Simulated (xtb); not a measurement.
xtb input (GFN1-xTB):

```bash
xtb mol.xyz --gfn 1 --sp --chrg -1 --uhf 0
```
mol.xyz:
```
8

C      0.01271391     0.96429296     0.09450453
C      0.74968012    -0.36903942     0.02506042
C     -0.75912986    -0.34917026     0.02530572
H      0.01871361     1.43221813    -0.90372881
H      1.21151338    -0.75423325    -0.89420606
H      1.27979107    -0.73318520     0.91105030
H     -1.29835796    -0.69923418     0.91146945
H     -1.23124509    -0.72206515    -0.89380892
```

Output:

```
           -------------------------------------------------
          |                Calculation Setup                |
           -------------------------------------------------

           -------------------------------------------------
          |                 G F N 1 - x T B                 |
           -------------------------------------------------

        Reference                      10.1021/acs.jctc.7b00118
      * Hamiltonian:
        H0-scaling (s, p, d)           1.850000    2.250000    2.000000
        zeta-weighting                 0.000000
      * Dispersion:
        s8                             2.400000
        a1                             0.630000
        a2                             5.000000
        s9                             0.000000
      * Repulsion:
        kExp                           1.500000
        rExp                           1.000000
      * Coulomb:
        alpha                          2.000000
        third order                    atomic
        anisotropic                    false
      * Halogen bond correction:
        rad-scale                      1.300000
        damping                        0.440000

          ...................................................
          :                      SETUP                      :
          :.................................................:
          :  # basis functions                  22          :
          :  # atomic orbitals                  22          :
          :  # shells                           16          :
          :  # electrons                        18          :
          :  # halogen bonds                     0          :
          :  max. iterations                   250          :
          :  Hamiltonian                  GFN1-xTB          :
          :  restarted?                      false          :
          :  GBSA solvation                  false          :
          :  PC potential                    false          :
          :  electronic temp.          300.0000000     K    :
          :  accuracy                    1.0000000          :
          :  -> integral cutoff          0.2500000E+02      :
          :  -> integral neglect         0.1000000E-07      :
          :  -> SCF convergence          0.1000000E-05 Eh   :
          :  -> wf. convergence          0.2000000E-04 e    :
          :  Broyden damping             0.4000000          :
          :  net charge                         -1          :
          :  unpaired electrons                  0          :
          ...................................................

 iter      E             dE          RMSdq      gap      omega  full diag
   1     -9.2188534 -0.921885E+01  0.919E+00    5.86       0.0  T
   2     -9.2430133 -0.241600E-01  0.540E+00    5.42       1.0  T
   3     -9.2436081 -0.594811E-03  0.818E-01    5.33       1.0  T
   4     -9.2446897 -0.108160E-02  0.863E-02    5.41       1.0  T
   5     -9.2447135 -0.237373E-04  0.986E-03    5.39       3.6  T
   6     -9.2447139 -0.367887E-06  0.112E-03    5.39      31.4  T
   7     -9.2447139 -0.338301E-08  0.378E-04    5.39      93.5  T
   8     -9.2447139 -0.265857E-09  0.418E-05    5.39     846.8  T
   9     -9.2447139 -0.536637E-11  0.142E-05    5.39    2494.3  T

   *** convergence criteria satisfied after 9 iterations ***

         #    Occupation            Energy/Eh            Energy/eV
      -------------------------------------------------------------
         1        2.0000           -0.3923095             -10.6753
       ...           ...                  ...                  ...
         3        2.0000           -0.3146104              -8.5610
         4        2.0000           -0.3052128              -8.3053
         5        2.0000           -0.2480590              -6.7500
         6        2.0000           -0.2439442              -6.6381
         7        2.0000           -0.1776857              -4.8351
         8        2.0000           -0.1684303              -4.5832
         9        2.0000           -0.0798232              -2.1721 (HOMO)
        10                          0.1181371               3.2147 (LUMO)
        11                          0.1267585               3.4493
        12                          0.1467948               3.9945
        13                          0.1801416               4.9019
        14                          0.1831268               4.9831
       ...                                ...                  ...
        22                          0.6319839              17.1972
      -------------------------------------------------------------
                  HL-Gap            0.1979604 Eh            5.3868 eV
             Fermi-level            0.0191569 Eh            0.5213 eV

 SCC (total)                   0 d,  0 h,  0 min,  0.005 sec
 SCC setup                      ...        0 min,  0.000 sec (  2.358%)
 Dispersion                     ...        0 min,  0.000 sec (  2.232%)
 classical contributions        ...        0 min,  0.000 sec (  0.851%)
 integral evaluation            ...        0 min,  0.001 sec ( 19.743%)
 iterations                     ...        0 min,  0.002 sec ( 34.248%)
 molecular gradient             ...        0 min,  0.002 sec ( 36.827%)
 printout                       ...        0 min,  0.000 sec (  3.480%)

         :::::::::::::::::::::::::::::::::::::::::::::::::::::
         ::                     SUMMARY                     ::
         :::::::::::::::::::::::::::::::::::::::::::::::::::::
         :: total energy              -9.128294679135 Eh    ::
         :: gradient norm              0.020137407119 Eh/a0 ::
         :: HOMO-LUMO gap              5.386776093888 eV    ::
         ::.................................................::
         :: SCC energy                -9.244713856219 Eh    ::
         :: -> electrostatic           0.139667131273 Eh    ::
         :: repulsion energy           0.118052681971 Eh    ::
         :: dispersion energy         -0.001633504887 Eh    ::
         :: halogen bond corr.         0.000000000000 Eh    ::
         :: add. restraining           0.000000000000 Eh    ::
         :: total charge              -1.000000000000 e     ::
         :::::::::::::::::::::::::::::::::::::::::::::::::::::

           -------------------------------------------------
          |                Property Printout                |
           -------------------------------------------------

    * Orbital Energies and Occupations

         #    Occupation            Energy/Eh            Energy/eV
      -------------------------------------------------------------
         1        2.0000           -0.3923095             -10.6753
         2        2.0000           -0.3512416              -9.5578
         3        2.0000           -0.3146104              -8.5610
         4        2.0000           -0.3052128              -8.3053
         5        2.0000           -0.2480590              -6.7500
         6        2.0000           -0.2439442              -6.6381
         7        2.0000           -0.1776857              -4.8351
         8        2.0000           -0.1684303              -4.5832
         9        2.0000           -0.0798232              -2.1721 (HOMO)
        10                          0.1181371               3.2147 (LUMO)
        11                          0.1267585               3.4493
        12                          0.1467948               3.9945
        13                          0.1801416               4.9019
        14                          0.1831268               4.9831
        15                          0.2071682               5.6373
        16                          0.4164611              11.3325
        17                          0.4535015              12.3404
Note: The following floating-point exceptions are signalling: IEEE_DENORMAL
normal termination of xtb
        18                          0.4721207              12.8471
        19                          0.5924879              16.1224
        20                          0.5934227              16.1479
       ...                                ...                  ...
        22                          0.6319839              17.1972
      -------------------------------------------------------------
                  HL-Gap            0.1979604 Eh            5.3868 eV
             Fermi-level            0.0191569 Eh            0.5213 eV

  Mulliken/CM5 charges         n(s)   n(p)   n(d)
     1C    -0.57429 -0.63036   1.273  3.301  0.000
     2C    -0.03427 -0.13734   0.971  3.063  0.000
     3C    -0.03427 -0.13734   0.971  3.063  0.000
     4H    -0.06020 -0.00701   1.060  0.000  0.000
     5H    -0.07092 -0.01887   1.071  0.000  0.000
     6H    -0.07756 -0.02510   1.078  0.000  0.000
     7H    -0.07756 -0.02510   1.078  0.000  0.000
     8H    -0.07092 -0.01887   1.071  0.000  0.000

Wiberg/Mayer (AO) data.
largest (>0.10) Wiberg bond orders for each atom

 ---------------------------------------------------------------------------
     #   Z sym  total        # sym  WBO       # sym  WBO       # sym  WBO
 ---------------------------------------------------------------------------
     1   6 C    3.062 --     4 H    1.019     3 C    0.975     2 C    0.975
     2   6 C    3.921 --     3 C    0.985     6 H    0.981     1 C    0.975
                             5 H    0.974
     3   6 C    3.921 --     2 C    0.985     7 H    0.981     1 C    0.975
                             8 H    0.974
     4   1 H    1.040 --     1 C    1.019
     5   1 H    1.013 --     2 C    0.974
     6   1 H    1.038 --     2 C    0.981
     7   1 H    1.038 --     3 C    0.981
     8   1 H    1.013 --     3 C    0.974
 ---------------------------------------------------------------------------

Topologies differ in total number of bonds
Writing topology from bond orders to xtbtopo.mol

 dipole moment from electron density (au)
     X       Y       Z
  -0.0193  -1.4550  -0.6161  total (Debye):    4.016

           -------------------------------------------------
          | TOTAL ENERGY               -9.128294679135 Eh   |
          | GRADIENT NORM               0.020137407119 Eh/α |
          | HOMO-LUMO GAP               5.386776093888 eV   |
           -------------------------------------------------

------------------------------------------------------------------------
------------------------------------------------------------------------
 total:
 SCF:
```
